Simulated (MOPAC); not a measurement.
**PN (SMILES N#P) at PM3**

Aim: the adiabatic ionisation energy of PN at PM3, from 2 runs. 

The results are computed with MOPAC 23.2.5.

4 further runs of the same task are left out: 4 set aside as unsound or not needed.

**Measured values to compare with.**

NIST CCCBDB quotes, for the gas: dipole moment 2.75 D.

Huber and Herzberg, Constants of Diatomic Molecules quotes, for the gas: bond length 1.49087 Å.

How close the calculation comes is told below.

### 1 Starting point

The species is PN (2 atoms), meant as a singlet with charge 0. As SMILES, `N#P`. All atoms were displaced at random from a relaxed shape. The run starts from this shape.

Bond lengths: N1–P2 1.496 Å.

### 2 A structure relaxation at PM3

Input file run.mop:

```
pm3 cycles=300 disp singlet mullik gradients ef gnorm=0.02 aux(precision=6) t=10m threads=1
NP optimise
N#P
N     -0.008752    -0.014117     0.004715
P      0.006469    -0.003244     1.500579
```

On the command line:

```bash
mopac run.mop
```

run.out:

```text
MOPAC v23.2.5
PM3 CALCULATION RESULTS

 *  PM3        - The PM3 Hamiltonian to be used
 *  SINGLET    - SPIN STATE DEFINED AS A SINGLET
 *  EF         - USE EF ROUTINE FOR MINIMUM SEARCH
 *  THREADS=1  - MULTI-THREADING NOT USED
 *  CYCLES=    - DO A MAXIMUM OF 300 STEPS
 *  GNORM      - EXIT WHEN GRADIENT NORM DROPS BELOW 0.020
 *  AUX        - OUTPUT AUXILIARY INFORMATION
 *  GRADIENTS  - ALL GRADIENTS TO BE PRINTED
 *  DISP       - PRINT DISPERSION AND HYDROGEN BOND ENERGIES
 *  MULLIK     - THE MULLIKEN ANALYSIS TO BE PERFORMED
pm3 cycles=300 disp singlet mullik gradients ef gnorm=0.02 aux(precision=6) t=10m threads=1
 NP optimise
 N#P
   ATOM   CHEMICAL          X               Y               Z
  NUMBER   SYMBOL      (ANGSTROMS)     (ANGSTROMS)     (ANGSTROMS)

     1       N         -0.00875200  *  -0.01411700  *   0.00471500  *
     2       P          0.00646900  *  -0.00324400  *   1.50057900  *

          CARTESIAN COORDINATES

    NO.       ATOM           X           Y           Z

     1         N         -0.0088     -0.0141      0.0047
     2         P          0.0065     -0.0032      1.5006

           Empirical Formula: N P  =     2 atoms

      MOLECULAR POINT GROUP   :   C*v

 SINGLET STATE CALCULATION

      RHF CALCULATION, NO. OF DOUBLY OCCUPIED LEVELS = 5

          Geometry optimization using EF

          DIAGONAL MATRIX USED AS START HESSIAN

 CYCLE:     1 TIME:   0.008 TIME LEFT: 10.00M  GRAD.:   115.491 HEAT:  36.44524
 CYCLE:     2 TIME:   0.000 TIME LEFT: 10.00M  GRAD.:   119.229 HEAT:  35.30002
 CYCLE:     3 TIME:   0.000 TIME LEFT: 10.00M  GRAD.:    19.960 HEAT:  32.98574
 CYCLE:     4 TIME:   0.000 TIME LEFT: 10.00M  GRAD.:     2.876 HEAT:  32.90193
 CYCLE:     5 TIME:   0.000 TIME LEFT: 10.00M  GRAD.:     0.079 HEAT:  32.90021
 CYCLE:     6 TIME:   0.000 TIME LEFT: 10.00M  GRAD.:     0.001 HEAT:  32.90021

     GRADIENT =  0.00114 IS LESS THAN CUTOFF =  0.02000

 -------------------------------------------------------------------------------
 pm3 cycles=300 disp singlet mullik gradients ef gnorm=0.02 aux(precision=6) t=10m threads=1
 NP optimise
 N#P

     GEOMETRY OPTIMISED USING EIGENVECTOR FOLLOWING (EF).
     SCF FIELD WAS ACHIEVED

                              PM3 CALCULATION

          FINAL HEAT OF FORMATION =         32.90021 KCAL/MOL =     137.65447 KJ/MOL

          TOTAL ENERGY            =      -6510.53298 KCAL/MOL = ELECTRONIC ENERGY + CORE-CORE REPULSION
          ENERGY OF ATOMS         =       6543.43318 KCAL/MOL
                              SUM =         32.90021 KCAL/MOL
          DISPERSION ENERGY       =          0.00000 KCAL/MOL
                              SUM =         32.90021 KCAL/MOL = FINAL HEAT OF FORMATION

          TOTAL ENERGY            =       -282.32343 EV
          ELECTRONIC ENERGY       =       -463.87762 EV
          CORE-CORE REPULSION     =        181.55419 EV
          COSMO AREA              =         66.92 SQUARE ANGSTROMS
          COSMO VOLUME            =         49.83 CUBIC ANGSTROMS

          GRADIENT NORM           =          0.00114          =       0.00081 PER ATOM
          IONIZATION POTENTIAL    =         10.450749 EV
          HOMO LUMO ENERGIES (EV) =        -10.451 -0.490
          NO. OF FILLED LEVELS    =          5
          MOLECULAR WEIGHT        =         44.9805         POINT GROUP:  C*v

          MOLECULAR DIMENSIONS (Angstroms)

            Atom       Atom       Distance
            P     2    N     1     1.41441
            P     2    N     1     0.00000
            N     1    P     2     0.00000

          SCF CALCULATIONS        =          8

          WALL-CLOCK TIME         =      0.016 SECONDS
          COMPUTATION TIME        =      0.007 SECONDS

       FINAL  POINT  AND  DERIVATIVES

   PARAMETER     ATOM    TYPE            VALUE        GRADIENT
      1          1  N    CARTESIAN X    -0.008534      0.000416  KCAL/ANGSTROM
      2          1  N    CARTESIAN Y    -0.013902      0.000273  KCAL/ANGSTROM
      3          1  N    CARTESIAN Z     0.045501     -0.000637  KCAL/ANGSTROM
      4          2  P    CARTESIAN X     0.006251     -0.000416  KCAL/ANGSTROM
      5          2  P    CARTESIAN Y    -0.003459     -0.000273  KCAL/ANGSTROM
      6          2  P    CARTESIAN Z     1.459793      0.000637  KCAL/ANGSTROM

   ATOM   CHEMICAL          X               Y               Z
  NUMBER   SYMBOL      (ANGSTROMS)     (ANGSTROMS)     (ANGSTROMS)

     1       N         -0.00853407  *  -0.01390247  *   0.04550092  *
     2       P          0.00625107  *  -0.00345853  *   1.45979308  *

                             CARTESIAN COORDINATES

   1    N       -0.008534072    -0.013902469     0.045500925
   2    P        0.006251072    -0.003458531     1.459793075

           Empirical Formula: N P  =     2 atoms

      MOLECULAR POINT GROUP   :   C*v

                  EIGENVALUES
 -28.34878 -15.74206 -11.91272 -11.91272 -10.45075  -0.48987  -0.48987   1.89856

              NET ATOMIC CHARGES AND DIPOLE CONTRIBUTIONS

  ATOM NO.   TYPE          CHARGE      No. of ELECS.   s-Pop       p-Pop
    1          N          -0.469338        5.4693     1.80088     3.66846
    2          P           0.469338        4.5307     1.86052     2.67015
 DIPOLE           X         Y         Z       TOTAL
 POINT-CHG.     0.033     0.024     3.188     3.189
 HYBRID        -0.010    -0.007    -0.937     0.937
 SUM            0.024     0.017     2.251     2.252

          ATOMIC ORBITAL ELECTRON POPULATIONS

     Atom    s        px        py        pz
    1  N   1.80088   1.13157   1.13155   1.40533
    2  P   1.86052   0.86847   0.86846   0.93322

           MULLIKEN POPULATION ANALYSIS

        MULLIKEN POPULATIONS AND CHARGES

      NO.  ATOM   POPULATION      CHARGE
        1    N     5.597123     -0.597123
        2    P     4.402877      0.597123

          Chemical-Potential Equalization

          Energy                    =                  NaN   kcal/mol
          Pot(1)                    =                  NaN   eV
          Dipole correction(1)      =                  NaN   au

 *                    *
 * JOB ENDED NORMALLY *
 *                    *

 TOTAL JOB TIME:             0.02 SECONDS

 == MOPAC DONE ==
```

Wall time 0.04 s (1 thread of AMD EPYC 9R45 (Zen 5), shared host).

The path in brief:

| step | energy from the first frame kept (eV) | largest force (eV/Å) |
| --- | --- | --- |
| 0 | 0.0000 | 3.5413 |
| 1 | -0.0497 | 3.6559 |
| 2 | -0.1500 | 0.6120 |
| 3 | -0.1537 | 0.0882 |
| 4 | -0.1537 | 0.0024 |
| 5 | -0.1537 | 0.0000 |

After the run. Bond lengths: N1–P2 1.414 Å.

### 3 The doublet cation: a geometry optimisation at PM3

Input file mol.mop:

```
PM3 GNORM=0.05 CYCLES=300 UHF DOUBLET CHARGE=1 DISP THREADS=1 AUX(PRECISION=6)
NP

N     -0.008534 +1    -0.013902 +1     0.045501 +1
P      0.006251 +1    -0.003459 +1     1.459793 +1
```

On the command line:

```bash
mopac mol.mop
```

mol.out:

```text
MOPAC v23.2.5
PM3 CALCULATION RESULTS

 *  PM3        - The PM3 Hamiltonian to be used
 *  DOUBLET    - SPIN STATE DEFINED AS A DOUBLET
 *  UHF        - UNRESTRICTED HARTREE-FOCK CALCULATION
 *
 *
 *
 *                 CHARGE ON SYSTEM = +1
 *
 *
 *
 *  THREADS=1  - MULTI-THREADING NOT USED
 *  CYCLES=    - DO A MAXIMUM OF 300 STEPS
 *  GNORM      - EXIT WHEN GRADIENT NORM DROPS BELOW 0.050
 *  AUX        - OUTPUT AUXILIARY INFORMATION
 *  DISP       - PRINT DISPERSION AND HYDROGEN BOND ENERGIES
PM3 GNORM=0.05 CYCLES=300 UHF DOUBLET CHARGE=1 DISP THREADS=1 AUX(PRECISION=6)
 NP

   ATOM   CHEMICAL          X               Y               Z
  NUMBER   SYMBOL      (ANGSTROMS)     (ANGSTROMS)     (ANGSTROMS)

     1       N         -0.00853400  *  -0.01390200  *   0.04550100  *
     2       P          0.00625100  *  -0.00345900  *   1.45979300  *

          CARTESIAN COORDINATES

    NO.       ATOM           X           Y           Z

     1         N         -0.0085     -0.0139      0.0455
     2         P          0.0063     -0.0035      1.4598

           Empirical Formula: N P  =     2 atoms

      MOLECULAR POINT GROUP   :   C*v

 DOUBLET STATE CALCULATION

          UHF CALCULATION, NO. OF ALPHA ELECTRONS =    5
                           NO. OF BETA  ELECTRONS =    4

          Geometry optimization using EF

          DIAGONAL MATRIX USED AS START HESSIAN

 CYCLE:     1 TIME:   0.008 TIME LEFT:  2.00D  GRAD.:    63.604 HEAT:  259.3736
 CYCLE:     2 TIME:   0.000 TIME LEFT:  2.00D  GRAD.:    58.002 HEAT:  259.0362
 CYCLE:     3 TIME:   0.000 TIME LEFT:  2.00D  GRAD.:     6.351 HEAT:  258.4400
 CYCLE:     4 TIME:   0.000 TIME LEFT:  2.00D  GRAD.:     0.270 HEAT:  258.4317
 CYCLE:     5 TIME:   0.000 TIME LEFT:  2.00D  GRAD.:     0.070 HEAT:  258.4317
 CYCLE:     6 TIME:   0.008 TIME LEFT:  2.00D  GRAD.:     0.032 HEAT:  258.4317

     GRADIENT =  0.03180 IS LESS THAN CUTOFF =  0.05000

 -------------------------------------------------------------------------------
 PM3 GNORM=0.05 CYCLES=300 UHF DOUBLET CHARGE=1 DISP THREADS=1 AUX(PRECISION=6)
 NP

     GEOMETRY OPTIMISED USING EIGENVECTOR FOLLOWING (EF).
     SCF FIELD WAS ACHIEVED

                              PM3 CALCULATION

          FINAL HEAT OF FORMATION =        258.43169 KCAL/MOL =    1081.27821 KJ/MOL

          TOTAL ENERGY            =      -6285.00149 KCAL/MOL = ELECTRONIC ENERGY + CORE-CORE REPULSION
          ENERGY OF ATOMS         =       6543.43318 KCAL/MOL
                              SUM =        258.43169 KCAL/MOL
          DISPERSION ENERGY       =          0.00000 KCAL/MOL
                              SUM =        258.43169 KCAL/MOL = FINAL HEAT OF FORMATION

          TOTAL ENERGY            =       -272.54346 EV
          ELECTRONIC ENERGY       =       -457.29371 EV
          CORE-CORE REPULSION     =        184.75025 EV
          COSMO AREA              =         66.44 SQUARE ANGSTROMS
          COSMO VOLUME            =         49.39 CUBIC ANGSTROMS

          GRADIENT NORM           =          0.03180          =       0.02249 PER ATOM
          IONIZATION POTENTIAL    =         17.246260 EV
          ALPHA SOMO LUMO (EV)    =        -17.246 -6.670
          BETA  SOMO LUMO (EV)    =        -18.420 -9.185
          NO. OF ALPHA ELECTRONS  =          5
          NO. OF BETA  ELECTRONS  =          4
          MOLECULAR WEIGHT        =         44.9805         POINT GROUP:  C*v

          MOLECULAR DIMENSIONS (Angstroms)

            Atom       Atom       Distance
            P     2    N     1     1.37398
            P     2    N     1     0.00000
            N     1    P     2     0.00000

          SCF CALCULATIONS        =          9

          WALL-CLOCK TIME         =      0.016 SECONDS
          COMPUTATION TIME        =      0.007 SECONDS

   ATOM   CHEMICAL          X               Y               Z
  NUMBER   SYMBOL      (ANGSTROMS)     (ANGSTROMS)     (ANGSTROMS)

     1       N         -0.00841342  *  -0.01378915  *   0.06571542  *
     2       P          0.00613042  *  -0.00357185  *   1.43957858  *

                             CARTESIAN COORDINATES

   1    N       -0.008413419    -0.013789145     0.065715418
   2    P        0.006130419    -0.003571855     1.439578582

           Empirical Formula: N P  =     2 atoms

      MOLECULAR POINT GROUP   :   C*v

          ALPHA EIGENVALUES
 -35.09803 -21.99750 -18.88497 -18.88497 -17.24626  -6.66985  -6.66985  -4.54497

           BETA EIGENVALUES
 -34.24703 -20.25246 -18.41984 -18.41984  -9.18541  -6.39268  -6.39268  -3.51800

              NET ATOMIC CHARGES AND DIPOLE CONTRIBUTIONS

  ATOM NO.   TYPE          CHARGE      No. of ELECS.   s-Pop       p-Pop
    1          N          -0.289220        5.2892     1.69349     3.59573
    2          P           1.289220        3.7108     1.79098     1.91980
 DIPOLE           X         Y         Z       TOTAL
 POINT-CHG.     0.042     0.029     3.963     3.964
 HYBRID        -0.013    -0.009    -1.258     1.258
 SUM            0.029     0.020     2.706     2.706

          ATOMIC ORBITAL ELECTRON POPULATIONS

     Atom    s        px        py        pz
    1  N   1.69349   1.34225   1.34228   0.91120
    2  P   1.79098   0.65770   0.65770   0.60441

                    (SZ)    =    0.500000
                    (S**2)  =    0.755680

          ATOMIC ORBITAL SPIN POPULATIONS

    Atom   Total    s     px     py     pz
         Atomic
    1  N  0.8134  0.078  0.040  0.040  0.656
    2  P  0.1866  0.046 -0.040 -0.040  0.220

 *                    *
 * JOB ENDED NORMALLY *
 *                    *

 TOTAL JOB TIME:             0.02 SECONDS

 == MOPAC DONE ==
```

Wall time 0.04 s (1 thread of AMD EPYC 9R45 (Zen 5), shared host).

Step by step:

| step | energy from the first frame kept (eV) | largest force (eV/Å) |
| --- | --- | --- |
| 0 | 0.0000 | 1.9503 |
| 1 | -0.0146 | 1.7785 |
| 2 | -0.0405 | 0.1947 |
| 3 | -0.0408 | 0.0083 |
| 4 | -0.0408 | 0.0022 |
| 5 | -0.0408 | 0.0010 |

After the run. Bond lengths: N1–P2 1.374 Å.

### 4 Summary of results

At PM3:

| quantity | value |
| --- | --- |
| run 1, PM3: total energy at the end | -10.37519 Eh |
| run 1, PM3: dipole moment | 2.25 D |
| run 1, PM3: HOMO energy | -10.45 eV |
| run 1, PM3: LUMO energy | -0.49 eV |
| run 1, PM3: HOMO–LUMO gap | 9.96 eV |
| run 1, PM3: bond length | 1.414 Å |
| run 1, PM3: heat of formation | 32.9 kcal/mol |
| doublet cation: total energy at the end | -10.01579 Eh |
| doublet cation: HOMO energy (over α and β) | -17.25 eV |
| doublet cation: LUMO energy (over α and β) | -9.19 eV |
| doublet cation: bond length | 1.374 Å |
| doublet cation: heat of formation | 258.4 kcal/mol |
| doublet cation: ⟨S²⟩ | 0.756 |
| adiabatic ionisation energy (to the doublet cation, no zero-point term) | 9.780 eV |

What this shows: The adiabatic ionisation energy (to the doublet cation, no zero-point term) is 9.78 eV (226 kcal/mol). The optimisation (run 1, PM3) took 5 steps and changed the energy by -0.154 eV. Experiment gives 2.75 D for the dipole moment (NIST CCCBDB), so the computed value is 0.50 D (18 %) too low. The measured bond length is 1.491 Å (Huber and Herzberg, Constants of Diatomic Molecules); the computed value is 0.076 Å (5 %) too low. The optimisation (doublet cation) took 5 steps and changed the energy by -0.041 eV.
